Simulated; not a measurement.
In the unnamed program at the PBE level (PAW), MgCl$_{2}$ in the trigonal phase (R-3m; Mg on 3a, Cl on 6c) relaxes to a = 3.675 Å, c = 20.345 Å. Mg has 6 nearest neighbours from 2.53 Å (octahedral); Cl has 3 nearest neighbours from 2.53 Å (trigonal pyramidal). Against the elements it lies at -1.87 eV/atom, with no fitted shifts.

The Kohn–Sham gap is 5.66 eV (indirect).

Measured, for comparison: gap (eV) 7.50 [temperature not stated; as given in Andrés Aguado, Andrés Ayuela, José M. López et al., Journal of the Physical Society of Japan (1999), arXiv:cond-mat/9901145] against 5.66. The calculation is for a static lattice.

The first step of the workflow began from a Materials Project structure, measured or hypothetical; the Crystallography Open Database files this formula in space group No. 166, but the cells were not matched. Its standing as an ambient phase is unchecked. The cell was relaxed with PBE under the symmetry of its start; its stability against distortions is not shown here. The volume lies over 15 % above that of the usual cell of this phase: another minimum, or an error of the functional. A crystal of weakly bound layers computed without a dispersion correction: the cell and the soft elastic constants depend strongly on that. The references are the lowest solids computed at this level, not always the standard phases (solids in place of the gases).

Potentials: the later of the program's two PAW sets.
